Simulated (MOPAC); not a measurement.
A run for MOPAC: AM1 on PH3 (SMILES P).

```
AM1 1SCF PRECISE CHARGE=0 THREADS=1
H3P

P      0.02480297 1     0.10778945 1     3.54633530 1
H      1.11992599 1     0.63261306 1     2.81301834 1
H      0.01641772 1    -1.11084571 1     2.82014487 1
H     -0.93879095 1     0.71416480 1     2.70011714 1
```

Output:

```
*******************************************************************************
 **                                                                           **
 **                              MOPAC v23.2.5                                **
 **                                                                           **
 *******************************************************************************
 ** MOPAC's Digital Object Identifier: https://doi.org/10.5281/zenodo.6511958 **
 **                                                                           **
 ** Please cite the open-source release paper for use of this MOPAC version:  **
 ** J. E. Moussa and J. J. P. Stewart (2026)                                  **
 ** MOPAC: An open-source semiempirical molecular orbital program             **
 ** J. Open Source Softw., 11(119), 8025, https://doi.org/10.21105/joss.08025 **
 *******************************************************************************

                              AM1 CALCULATION RESULTS

 *******************************************************************************
 *  AM1        - The AM1 Hamiltonian to be used
 *
 *
 *
 *                 CHARGE ON SYSTEM = 0
 *
 *
 *
 *  PRECISE    - TIGHTER CRITERIA TO BE USED
 *  1SCF       - DO 1 SCF AND THEN STOP
 *  THREADS=1  - MULTI-THREADING NOT USED
 *  T=         - A TIME OF 172800.0 SECONDS REQUESTED
 *  DUMP=N     - RESTART FILE WRITTEN EVERY 7200.0 SECONDS REQUESTED
 *******************************************************************************
AM1 1SCF PRECISE CHARGE=0 THREADS=1
 H3P

   ATOM   CHEMICAL          X               Y               Z
  NUMBER   SYMBOL      (ANGSTROMS)     (ANGSTROMS)     (ANGSTROMS)

     1       P          0.02480297  *   0.10778945  *   3.54633530  *
     2       H          1.11992599  *   0.63261306  *   2.81301834  *
     3       H          0.01641772  *  -1.11084571  *   2.82014487  *
     4       H         -0.93879095  *   0.71416480  *   2.70011714  *



          CARTESIAN COORDINATES

    NO.       ATOM           X           Y           Z

     1         P          0.0248      0.1078      3.5463
     2         H          1.1199      0.6326      2.8130
     3         H          0.0164     -1.1108      2.8201
     4         H         -0.9388      0.7142      2.7001

  H: (AM1): M.J.S. DEWAR ET AL, J. AM. CHEM. SOC. 107 3902-3909 (1985)
  P: (AM1): M.J.S.DEWAR, JIE, C, THEOCHEM, 187, 1 (1989)

           Empirical Formula: H3 P  =     4 atoms



      MOLECULAR POINT GROUP   :   C3v


      RHF CALCULATION, NO. OF DOUBLY OCCUPIED LEVELS = 4


 -------------------------------------------------------------------------------
 AM1 1SCF PRECISE CHARGE=0 THREADS=1
 H3P



     1SCF WAS SPECIFIED, SO BFGS WAS NOT USED
     SCF FIELD WAS ACHIEVED


                              AM1 CALCULATION
                                                       MOPAC v23.2.5 Linux




          FINAL HEAT OF FORMATION =         12.66831 KCAL/MOL =      53.00422 KJ/MOL


          COSMO AREA              =         62.28 SQUARE ANGSTROMS
          COSMO VOLUME            =         45.65 CUBIC ANGSTROMS

          IONIZATION POTENTIAL    =         10.590799 EV
          HOMO LUMO ENERGIES (EV) =        -10.591  1.223
          NO. OF FILLED LEVELS    =          4
          MOLECULAR WEIGHT        =         33.9975         POINT GROUP:  C3v

          MOLECULAR DIMENSIONS (Angstroms)

            Atom       Atom       Distance
            H     4    H     2     2.06342
            H     3    H     2     1.78691
            H     2    P     1     0.77022


          SCF CALCULATIONS        =          1





   ATOM   CHEMICAL          X               Y               Z
  NUMBER   SYMBOL      (ANGSTROMS)     (ANGSTROMS)     (ANGSTROMS)

     1       P          0.02480297  *   0.10778945  *   3.54633530  *
     2       H          1.11992599  *   0.63261306  *   2.81301834  *
     3       H          0.01641772  *  -1.11084571  *   2.82014487  *
     4       H         -0.93879095  *   0.71416480  *   2.70011714  *

                             CARTESIAN COORDINATES

   1    P        0.024802970     0.107789450     3.546335300
   2    H        1.119925990     0.632613060     2.813018340
   3    H        0.016417720    -1.110845710     2.820144870
   4    H       -0.938790950     0.714164800     2.700117140


           Empirical Formula: H3 P  =     4 atoms



      MOLECULAR POINT GROUP   :   C3v


                  EIGENVALUES
 -20.91091 -12.71162 -12.71113 -10.59080   1.22344   1.64775   1.64811


              NET ATOMIC CHARGES AND DIPOLE CONTRIBUTIONS

  ATOM NO.   TYPE          CHARGE      No. of ELECS.   s-Pop       p-Pop
    1          P          -0.073753        5.0738     1.81367     3.26008
    2          H           0.024587        0.9754     0.97541
    3          H           0.024584        0.9754     0.97542
    4          H           0.024582        0.9754     0.97542
 DIPOLE           X         Y         Z       TOTAL
 POINT-CHG.     0.015    -0.010    -0.272     0.273
 HYBRID         0.110    -0.078    -2.058     2.063
 SUM            0.124    -0.088    -2.330     2.335


          ATOMIC ORBITAL ELECTRON POPULATIONS

     Atom    s        px        py        pz
    1  P   1.81367   1.03486   1.03466   1.19056
    2  H   0.97541
    3  H   0.97542
    4  H   0.97542

 **********************
 *                    *
 * JOB ENDED NORMALLY *
 *                    *
 **********************




 == MOPAC DONE ==
```

The run finished.

Cost: very roughly 0.020 core-seconds.
